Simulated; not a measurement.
# CHN (singlet): one geometry, many settings at distance N1–C2 = 3.813 Å

What do other methods and options give for CHN (singlet) at this geometry, and how long do they take?

Program: an electronic-structure code, Gaussian basis. Level of theory: the settings change from run to run. These are calculated values, not measurements.

27 further runs of the same task are left out: 1 for a known fault of the program, 23 that didn't finish, 3 set aside as unsound or not needed.

### 1 What is computed

The geometry derives from a PBE0/def2-TZVP stationary point (not a proven minimum). One bond is set to the value named and the two fragments are kept rigid.

3 atoms, charge 0, spin multiplicity 1.

Atoms are counted from 1 here; the program's logs count them from 0.

Bond lengths: C2–H3 1.069 Å.

Coordinates:

```xyz
3

N     0.00000    0.00000    2.89824
C     0.00000    0.00000   -0.91476
H     0.00000    0.00000   -1.98348
```

### 2 CASCI(2,4)/cc-pVDZ

Input file in.yaml:

```yaml
crystal:
  periodic: [false, false, false]
  atoms:
    - {symbol: N, position_ang: [0.000000, 0.000000, 2.898242]}
    - {symbol: C, position_ang: [0.000000, 0.000000, -0.914758]}
    - {symbol: H, position_ang: [0.000000, 0.000000, -1.983483]}
basis:
  gaussian: {orbitals: cc-pVDZ}
correlation: {active_space: {window: {electrons: 2, orbitals: 4}, fixed_orbitals: true}}
scf: {lower_state_search: full}
output: {forces: true}
```

The run is started by

```
$ dft run in.yaml --threads 1 --pin off --events-out ev --progress --plain --max-ram 2393MiB
```

The log of the run (excerpt; [...] marks lines left out):

```text
Functional definition: HF
  name "HF"
  cite "Fock, Z. Phys. 61, 126 (1930) doi:10.1007/BF01340294"
  parent pbe
[...]
313 factors; integrals over basis functions are off by at most 7.4e-4 eV
[...]
mean field -2511.33872311 eV, -92.2899958276 hartree, gradient 1.3e-6 eV, S^2 0.000000; 25 other end points of the search recorded, 0 dependent functions left out
reference -2511.33872311 eV, -92.2899958276 hartree; 7, 7 occupied and 26, 26 virtual orbitals, 313 factors
state -2517.01706090 eV, -92.4986708928 hartree
[...]
WARN: the results are in doubt because the forces break the atoms' symmetry
Total energy: -2517.01706090 eV, -92.4986708928 hartree
Atom 0 at     0.000000     0.000000     2.898242 Å, force    -0.000000    -0.163783    -0.092097 eV/Å
Atom 1 at     0.000000     0.000000    -0.914758 Å, force     0.000000     0.748130     1.776724 eV/Å
Atom 2 at     0.000000     0.000000    -1.983483 Å, force    -0.000000    -0.584346    -1.684627 eV/Å
Dipole moment:    -0.000000    -0.004834     0.072495 e Å
In doubt: the forces break the atoms' symmetry
```

Run time: 0.87 s. Hardware: 1 thread of Arm Neoverse V1, shared host.

From the report: 10 determinants; active occupations 1.01, 0.99, 0.00, 0.00. The program marks this result as in doubt; its last lines say why.

### 3 HF/def2-SVPD

Input file in.yaml:

```yaml
crystal:
  periodic: [false, false, false]
  atoms:
    - {symbol: N, position_ang: [0.000000, 0.000000, 2.898242]}
    - {symbol: C, position_ang: [0.000000, 0.000000, -0.914758]}
    - {symbol: H, position_ang: [0.000000, 0.000000, -1.983483]}
basis:
  gaussian: {orbitals: def2-SVPD}
magnetization: {spin_polarized: false}
hamiltonian: {xc: hf, pseudopotentials: {relativity: none}}
scf: {lower_state_search: light}
output: {forces: true, orbitals: {seedname: orbitals}}
```

Same command.

The log of the run (excerpt; [...] marks lines left out):

```text
Functional definition: HF
  name "HF"
  cite "Fock, Z. Phys. 61, 126 (1930) doi:10.1007/BF01340294"
  parent pbe
[...]
477 factors; integrals over basis functions are off by at most 1.3e-3 eV
[...]
mean field -2508.92906658 eV, -92.2014425835 hartree, gradient 9.6e-9 eV, S^2 0.000000; 4 other end points of the search recorded, 0 dependent functions left out
[...]
reference -2508.92906658 eV, -92.2014425835 hartree; 7, 7 occupied and 41, 41 virtual orbitals, 477 factors
WARN: the results are in doubt because the forces break the atoms' symmetry
Total energy: -2508.92906658 eV, -92.2014425835 hartree
Atom 0 at     0.000000     0.000000     2.898242 Å, force    -0.158422     0.000000    -0.618518 eV/Å
Atom 1 at     0.000000     0.000000    -0.914758 Å, force     0.723639     0.000000     2.116513 eV/Å
Atom 2 at     0.000000     0.000000    -1.983483 Å, force    -0.565218    -0.000000    -1.497995 eV/Å
Dipole moment:     0.015044     0.000000    -1.096821 e Å
In doubt: the forces break the atoms' symmetry
```

Wall time 0.93 s (1 thread of Arm Neoverse V1, shared host).

Mind the lines of doubt at the end of the log.

### 4 FCI/STO-3G

Input file in.yaml:

```yaml
crystal:
  periodic: [false, false, false]
  atoms:
    - {symbol: N, position_ang: [0.000000, 0.000000, 2.898242]}
    - {symbol: C, position_ang: [0.000000, 0.000000, -0.914758]}
    - {symbol: H, position_ang: [0.000000, 0.000000, -1.983483]}
basis:
  gaussian: {orbitals: STO-3G}
correlation: {method: fci, electrons: all}
accuracy: high
```

The command is unchanged.

The log of the run (excerpt; [...] marks lines left out):

```text
Functional definition: HF
  name "HF"
  cite "Fock, Z. Phys. 61, 126 (1930) doi:10.1007/BF01340294"
  parent pbe
[...]
151 factors; integrals over basis functions are off by at most 1.4e-8 eV
[...]
mean field -2477.10383130 eV, -91.0318867590 hartree, gradient 2.0e-9 eV, S^2 0.000000; 23 other end points of the search recorded, 0 dependent functions left out; unrestricted orbitals would lower it
[...]
unrestricted determinant -2487.32419612 eV, -91.4074782384 hartree, S^2 2.3566
reference -2477.09474038 eV, -91.0315526739 hartree; 7, 7 occupied and 4, 4 virtual orbitals, 151 factors
state -2490.65254950 eV, -91.5297929693 hartree
Total energy: -2490.65254950 eV, -91.5297929693 hartree
```

It took 1 s on 1 thread of Arm Neoverse V1, shared host.

From the report: 27,252 determinants, symmetry A1.

### 5 BCCD/6-31G

in.yaml, as its differences from that of step 4:

```diff
@@ -7,4 +7,5 @@
 basis:
-  gaussian: {orbitals: STO-3G}
-correlation: {method: fci, electrons: all}
-accuracy: high
+  gaussian: {orbitals: 6-31G}
+magnetization: {spin_polarized: false}
+hamiltonian: {xc: {name: r2SCAN}, pseudopotentials: {relativity: none}}
+correlation: {method: bccd, electrons: all}
```

Launched as before.

The log of the run (excerpt; [...] marks lines left out):

```text
Functional definition: r2SCAN
  name "r2SCAN"
  cite "Furness, Kaplan, Ning, Perdew & Sun, J. Phys. Chem. Lett. 11, 8208 (2020) doi:10.1021/acs.jpclett.0c02405"
  cite "Furness, Kaplan, Ning, Perdew & Sun, J. Phys. Chem. Lett. 11, 9248 (2020) doi:10.1021/acs.jpclett.0c03077"
  parent r2scan
[...]
291 factors; integrals over basis functions are off by at most 3.1e-4 eV
[...]
mean field -2525.25808855 eV, -92.8015230728 hartree, gradient 6.3e-6 eV, S^2 0.000000; 13 other end points of the search recorded, 0 dependent functions left out; unrestricted orbitals would lower it
[...]
unrestricted determinant -2518.82839642 eV, -92.5652362453 hartree, S^2 2.3430
reference -2508.42520629 eV, -92.1829260594 hartree; 7, 7 occupied and 13, 13 virtual orbitals, 291 factors
second order -12.63348804 eV of doubles, -2.88144738 eV of singles
cycle   1  -3.65421531 eV  change     4.8e0 eV  update   5.2e-1
[...]
cycle  59  -7.34276647 eV  change    2.7e-6 eV  update   6.2e-6
WARN: in the space of 8 natural orbitals, full CI finds another state of this spin 1.991 eV below this run's state, or below the method's energy where it doesn't find this run's state
WARN: the results are in doubt because among natural orbitals full CI differs from the method by -3.791 eV
WARN: the method's energy lies above the unrestricted determinant's, so it is not that of the lowest state
Total energy: -2515.76797276 eV, -92.4527677501 hartree
In doubt: among natural orbitals full CI differs from the method by -3.791 eV
```

It took 5.5 s on 1 thread of Arm Neoverse V1, shared host.

From the report: correlation -7.3428 eV; largest double amplitude 0.20. Mind the lines of doubt at the end of the log.

### 6 BCCD on UHF/6-31G

Input file in.yaml:

```yaml
crystal:
  periodic: [false, false, false]
  atoms:
    - {symbol: N, position_ang: [0.000000, 0.000000, 2.898242]}
    - {symbol: C, position_ang: [0.000000, 0.000000, -0.914758]}
    - {symbol: H, position_ang: [0.000000, 0.000000, -1.983483]}
basis:
  gaussian: {orbitals: 6-31G}
magnetization: {spin_polarized: true, initial_magnetization: 0}
correlation: {method: bccd, electrons: valence}
```

Same command.

The log of the run (excerpt; [...] marks lines left out):

```text
Functional definition: HF
  name "HF"
  cite "Fock, Z. Phys. 61, 126 (1930) doi:10.1007/BF01340294"
  parent pbe
[...]
291 factors; integrals over basis functions are off by at most 3.1e-4 eV
[...]
mean field -2521.31135439 eV, -92.6564832676 hartree, gradient 3.9e-6 eV, S^2 3.008163; 16 other end points of the search recorded, 0 dependent functions left out
determinant -2521.31135439 eV, -92.6564832676 hartree, with singles and doubles -2523.37473676 eV, -92.7323111711 hartree
determinant -2518.82840092 eV, -92.5652364106 hartree, with singles and doubles -2522.33417394 eV, -92.6940711926 hartree
determinant -2518.82836551 eV, -92.5652351095 hartree, with singles and doubles -2522.33890429 eV, -92.6942450301 hartree
determinant -2518.82817448 eV, -92.5652280892 hartree, with singles and doubles -2522.34591820 eV, -92.6945027863 hartree
[...]
determinant -2518.73363520 eV, -92.5617538348 hartree, with singles and doubles -2522.38908031 eV, -92.6960889647 hartree
determinant -2518.73231715 eV, -92.5617053973 hartree, with singles and doubles -2522.53164208 eV, -92.7013280130 hartree
determinant -2518.73202282 eV, -92.5616945807 hartree, with singles and doubles -2522.54704920 eV, -92.7018942142 hartree
determinant -2509.76247394 eV, -92.2320697391 hartree, with singles and doubles -2513.98185104 eV, -92.3871289875 hartree
2 core orbitals not correlated: weight in the atoms' cores, before any rotation towards them, 1.000 or more for the frozen orbitals, at most 0.000 for the correlated occupied ones
reference -2521.31135439 eV, -92.6564832676 hartree; 5, 5 occupied and 13, 13 virtual orbitals, 291 factors
second order -1.58123461 eV of doubles, -0.00000000 eV of singles
cycle   1  -2.06276687 eV  change    6.2e-4 eV  update   1.4e-3
[...]
cycle  12  -2.06229151 eV  change   -5.8e-6 eV  update   1.0e-5
Total energy: -2523.37364590 eV, -92.7322710826 hartree
```

It took 2 s on 1 thread of Arm Neoverse V1, shared host.

From the report: ⟨S²⟩ of the determinant 3.008 (pure singlet: 0.00); correlation -2.0623 eV; largest double amplitude 0.04. The determinant is far from a pure spin state, so its energy mixes those of several spin states (harmless only where they are near-degenerate, as at dissociation).

### 7 BCCD on UHF/cc-pVDZ

in.yaml, as its differences from that of step 6:

```diff
@@ -7,3 +7,3 @@
 basis:
-  gaussian: {orbitals: 6-31G}
+  gaussian: {orbitals: cc-pVDZ}
 magnetization: {spin_polarized: true, initial_magnetization: 0}
```

Launched as before.

The log of the run (excerpt; [...] marks lines left out):

```text
Functional definition: HF
  name "HF"
  cite "Fock, Z. Phys. 61, 126 (1930) doi:10.1007/BF01340294"
  parent pbe
[...]
313 factors; integrals over basis functions are off by at most 7.4e-4 eV
[...]
mean field -2521.74296350 eV, -92.6723446099 hartree, gradient 1.2e-6 eV, S^2 3.007106; 15 other end points of the search recorded, 0 dependent functions left out
determinant -2521.74296350 eV, -92.6723446099 hartree, with singles and doubles -2526.18108870 eV, -92.8354427025 hartree
determinant -2519.90160977 eV, -92.6046761086 hartree, with singles and doubles -2525.43999454 eV, -92.8082079945 hartree
determinant -2519.89951006 eV, -92.6045989455 hartree, with singles and doubles -2525.44748933 eV, -92.8084834230 hartree
determinant -2519.89942700 eV, -92.6045958932 hartree, with singles and doubles -2525.44775405 eV, -92.8084931513 hartree
[...]
determinant -2519.80348787 eV, -92.6010701953 hartree, with singles and doubles -2525.53887640 eV, -92.8118418358 hartree
determinant -2519.80173486 eV, -92.6010057731 hartree, with singles and doubles -2525.56945659 eV, -92.8129656371 hartree
determinant -2519.80140623 eV, -92.6009936964 hartree, with singles and doubles -2525.57304271 eV, -92.8130974245 hartree
determinant -2510.41037183 eV, -92.2558795473 hartree, with singles and doubles -2516.89793660 eV, -92.4942931552 hartree
2 core orbitals not correlated: weight in the atoms' cores, before any rotation towards them, 1.000 or more for the frozen orbitals, at most 0.000 for the correlated occupied ones
reference -2521.74296350 eV, -92.6723446099 hartree; 5, 5 occupied and 26, 26 virtual orbitals, 313 factors
second order -3.57510444 eV of doubles, -0.00000000 eV of singles
cycle   1  -4.43772401 eV  change    4.0e-4 eV  update   2.6e-3
[...]
cycle   9  -4.43701551 eV  change    4.6e-6 eV  update   1.2e-5
Total energy: -2526.17997901 eV, -92.8354019224 hartree
```

Wall time 4.1 s (1 thread of Arm Neoverse V1, shared host).

From the report: ⟨S²⟩ of the determinant 3.007 (pure singlet: 0.00); correlation -4.4370 eV; largest double amplitude 0.04. The determinant is far from a pure spin state, so its energy mixes those of several spin states (harmless only where they are near-degenerate, as at dissociation).

### 8 BCCD(T) on RHF/aug-cc-pVDZ

Input file in.yaml:

```yaml
crystal:
  periodic: [false, false, false]
  atoms:
    - {symbol: N, position_ang: [0.000000, 0.000000, 2.898242]}
    - {symbol: C, position_ang: [0.000000, 0.000000, -0.914758]}
    - {symbol: H, position_ang: [0.000000, 0.000000, -1.983483]}
basis:
  gaussian: {orbitals: aug-cc-pVDZ}
magnetization: {spin_polarized: false}
correlation: {method: bccd_t, electrons: valence}
scf: {lower_state_search: full}
output: {forces: true}
```

Launched as before.

The log of the run (excerpt; [...] marks lines left out):

```text
Functional definition: HF
  name "HF"
  cite "Fock, Z. Phys. 61, 126 (1930) doi:10.1007/BF01340294"
  parent pbe
[...]
555 factors; integrals over basis functions are off by at most 4.9e-4 eV
[...]
mean field -2511.90480476 eV, -92.3107989445 hartree, gradient 8.0e-6 eV, S^2 0.000000; 28 other end points of the search recorded, 0 dependent functions left out; unrestricted orbitals would lower it
[...]
determinant -2511.90480476 eV, -92.3107989445 hartree, with singles and doubles -2521.87452450 eV, -92.6771793873 hartree
determinant -2511.87410591 eV, -92.3096707828 hartree, with singles and doubles -2521.78081697 eV, -92.6737356992 hartree
determinant -2511.87146993 eV, -92.3095739125 hartree, with singles and doubles -2521.76732726 eV, -92.6732399615 hartree
determinant -2511.61074604 eV, -92.2999924862 hartree, with singles and doubles -2521.77263260 eV, -92.6734349293 hartree
determinant -2511.59149357 eV, -92.2992849708 hartree, with singles and doubles -2521.65799217 eV, -92.6692219711 hartree
[...]
reference -2511.90480476 eV, -92.3107989445 hartree; 5, 5 occupied and 48, 48 virtual orbitals, 555 factors
second order -10.00467380 eV of doubles, -0.00000000 eV of singles
cycle   1  -11.11834171 eV  change    1.4e-1 eV  update   2.3e-1
[...]
cycle  36  -11.29042023 eV  change    1.1e-8 eV  update   4.7e-9
perturbative correction -1.65626228 eV, -0.0608665161 hartree
WARN: these amplitudes may be one of several solutions (largest doubles amplitude 0.82, level shift 11.50 eV)
WARN: in the space of 8 natural orbitals, full CI finds another state of this spin 0.591 eV below this run's state, or below the method's energy where it doesn't find this run's state
[...]
Total energy: -2524.85148727 eV, -92.7865807512 hartree
Atom 0 at     0.000000     0.000000     2.898242 Å, force     0.000000    -0.000000     0.115539 eV/Å
Atom 1 at     0.000000     0.000000    -0.914758 Å, force    -0.000000    -0.000000     2.340036 eV/Å
Atom 2 at     0.000000     0.000000    -1.983483 Å, force    -0.000000    -0.000000    -2.455575 eV/Å
Dipole moment:     0.000000     0.000000    -0.261015 e Å
```

Run time: 21 s. Hardware: 1 thread of Arm Neoverse V1, shared host.

From the report: correlation -12.9467 eV; largest double amplitude 0.82. The report flags that the cluster equations may have other roots.

### 9 CCSD(T) on UHF/6-31G

Input file in.yaml:

```yaml
crystal:
  periodic: [false, false, false]
  atoms:
    - {symbol: N, position_ang: [0.000000, 0.000000, 2.898242]}
    - {symbol: C, position_ang: [0.000000, 0.000000, -0.914758]}
    - {symbol: H, position_ang: [0.000000, 0.000000, -1.983483]}
basis:
  gaussian: {orbitals: 6-31G}
magnetization: {spin_polarized: true, initial_magnetization: 0}
correlation: {method: ccsd_t, electrons: valence}
```

The command is unchanged.

The log of the run (excerpt; [...] marks lines left out):

```text
Functional definition: HF
  name "HF"
  cite "Fock, Z. Phys. 61, 126 (1930) doi:10.1007/BF01340294"
  parent pbe
[...]
291 factors; integrals over basis functions are off by at most 3.1e-4 eV
[...]
mean field -2521.31135439 eV, -92.6564832676 hartree, gradient 3.9e-6 eV, S^2 3.008163; 16 other end points of the search recorded, 0 dependent functions left out
determinant -2521.31135439 eV, -92.6564832676 hartree, with singles and doubles -2523.37473676 eV, -92.7323111711 hartree
determinant -2518.82840092 eV, -92.5652364106 hartree, with singles and doubles -2522.33417394 eV, -92.6940711926 hartree
determinant -2518.82836551 eV, -92.5652351095 hartree, with singles and doubles -2522.33890429 eV, -92.6942450301 hartree
determinant -2518.82817448 eV, -92.5652280892 hartree, with singles and doubles -2522.34591820 eV, -92.6945027863 hartree
[...]
determinant -2518.73363520 eV, -92.5617538348 hartree, with singles and doubles -2522.38908031 eV, -92.6960889647 hartree
determinant -2518.73231715 eV, -92.5617053973 hartree, with singles and doubles -2522.53164208 eV, -92.7013280130 hartree
determinant -2518.73202282 eV, -92.5616945807 hartree, with singles and doubles -2522.54704920 eV, -92.7018942142 hartree
determinant -2509.76247394 eV, -92.2320697391 hartree, with singles and doubles -2513.98185104 eV, -92.3871289875 hartree
2 core orbitals not correlated: weight in the atoms' cores, before any rotation towards them, 1.000 or more for the frozen orbitals, at most 0.000 for the correlated occupied ones
reference -2521.31135439 eV, -92.6564832676 hartree; 5, 5 occupied and 13, 13 virtual orbitals, 291 factors
second order -1.58123461 eV of doubles, -0.00000000 eV of singles
cycle   1  -2.06337643 eV  change    5.9e-6 eV  update   1.2e-4
[...]
cycle  11  -2.06339052 eV  change   -4.9e-6 eV  update   9.1e-6
perturbative correction -0.01067029 eV, -0.0003921260 hartree
Total energy: -2523.38541521 eV, -92.7327035968 hartree
```

It took 1.9 s on 1 thread of Arm Neoverse V1, shared host.

From the report: ⟨S²⟩ of the determinant 3.008 (pure singlet: 0.00); correlation -2.0741 eV; T1 0.005; largest double amplitude 0.04. The determinant is far from a pure spin state, so its energy mixes those of several spin states (harmless only where they are near-degenerate, as at dissociation).

### 10 NEVPT2(8,4)/cc-pVDZ

in.yaml, as its differences from that of step 9:

```diff
@@ -7,4 +7,3 @@
 basis:
-  gaussian: {orbitals: 6-31G}
-magnetization: {spin_polarized: true, initial_magnetization: 0}
-correlation: {method: ccsd_t, electrons: valence}
+  gaussian: {orbitals: cc-pVDZ}
+correlation: {method: sc_nevpt2, electrons: valence, active_space: {window: {electrons: 8, orbitals: 4}}}
```

Same command.

The log of the run (excerpt; [...] marks lines left out):

```text
Functional definition: HF
  name "HF"
  cite "Fock, Z. Phys. 61, 126 (1930) doi:10.1007/BF01340294"
  parent pbe
[...]
313 factors; integrals over basis functions are off by at most 7.4e-4 eV
[...]
mean field -2511.33872311 eV, -92.2899958276 hartree, gradient 1.3e-6 eV, S^2 0.000000; 25 other end points of the search recorded, 0 dependent functions left out; unrestricted orbitals would lower it
reference -2511.33265137 eV, -92.2897726953 hartree; 7, 7 occupied and 26, 26 virtual orbitals, 313 factors
state -2511.33872311 eV, -92.2899958276 hartree
state -2511.33872311 eV, -92.2899958276 hartree; corrected -2518.13830676 eV, -92.5398759179 hartree
WARN: 4 active orbitals are nearly empty or full. The corrections depend on them more than the energy does, and are more stable in an active space without them
Total energy: -2518.13830676 eV, -92.5398759179 hartree
```

It took 2.9 s on 1 thread of Arm Neoverse V1, shared host.

From the report: 1 determinant; active occupations 2.00, 2.00, 2.00, 2.00. The report marks this result as in doubt.

### 11 The runs in one table

Where basis and cores are those of an earlier FCI/6-31G run (-2523.3865 eV), and the state is the same kind, the miss against it is given. † marks a result that the program doubts.

```
                            level  correlated  functions  energy (eV)  from FCI (meV)    time
             CASCI(2,4)/cc-pVDZ †                     33   -2517.0171                  0.87 s
                   HF/def2-SVPD †                     48   -2508.9291                  0.93 s
                       FCI/STO-3G         all         11   -2490.6525                     1 s
BCCD/6-31G (on r2SCAN orbitals) †         all         20   -2515.7680                   5.5 s
                BCCD on UHF/6-31G     valence         20   -2523.3736            12.8     2 s
              BCCD on UHF/cc-pVDZ     valence         33   -2526.1800                   4.1 s
     BCCD(T) on RHF/aug-cc-pVDZ †     valence         55   -2524.8515                    21 s
             CCSD(T) on UHF/6-31G     valence         20   -2523.3854             1.1   1.9 s
            NEVPT2(8,4)/cc-pVDZ †     valence         33   -2518.1383                   2.9 s
```

### 12 Summary of results

| quantity | value |
| --- | --- |
| runs | 9 |
| quickest | CASCI(2,4)/cc-pVDZ †, 0.87 s |
| slowest | BCCD(T) on RHF/aug-cc-pVDZ †, 21 s |

What this shows: Total energies in different bases, with other cores or another treatment of relativity can't be set against each other. BCCD(T) on RHF/aug-cc-pVDZ † took 24 times as long as CASCI(2,4)/cc-pVDZ †; the jobs differ in more than the method. Among the correlated runs with a miss given, it spans +1 to +13 meV.
